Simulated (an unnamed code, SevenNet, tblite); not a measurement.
**1T (CdI2-type) ZrS2, equilibrium lattice constant a**

Reference value: 3.662 Å (measured, temperature not stated, no zero-point or thermal correction; as tabulated in Björkman (2014), arXiv:1406.2436).

| level (code) | value (Å) | difference (%) |
|---|---|---|
| GFN1-xTB (tblite) | 3.824 | +4.42 |
| SevenNet-l3i5 (SevenNet) | 3.693 | +0.85 |
| LDA (unnamed code) | 3.595 | -1.83 |
| PBE (unnamed code) | 3.685 | +0.63 |
| PBEsol (unnamed code) | 3.627 | -0.96 |
| rVV10 (unnamed code) | 3.702 | +1.09 |
| r²SCAN-D4 (unnamed code) | 3.680 | +0.49 |
| HSE06 (unnamed code) | 3.677 | +0.41 |
| PBE0 (unnamed code) | 3.677 | +0.41 |

The reference's temperature isn't stated, so close values are not ranked against it. Off by more than 1.25 % (a bound picked here): GFN1-xTB (+4.42 %), LDA (-1.83 %).

The measured value isn't corrected to a static lattice, so vibrations enter the comparison. A static lattice is as a rule a little smaller than the measured one.  GFN1-xTB: the method was fitted mainly to molecules. GFN1-xTB: the run uses a supercell at the zone centre in place of a k mesh. LDA, PBE, PBEsol, HSE06, PBE0: the cell comes from a level without a dispersion term, which matters for the spacing of layers, chains or molecules. Cutoffs and k meshes differ between the levels. The unnamed code's density-functional and Hartree–Fock values are scalar-relativistic unless marked +SOC, with PAW data made under PBE.

Machine-learned potentials (SevenNet-l3i5) are trained on DFT data, which may include these solids.

Differences are worked out from the printed values.

The unnamed code is a first-principles code.
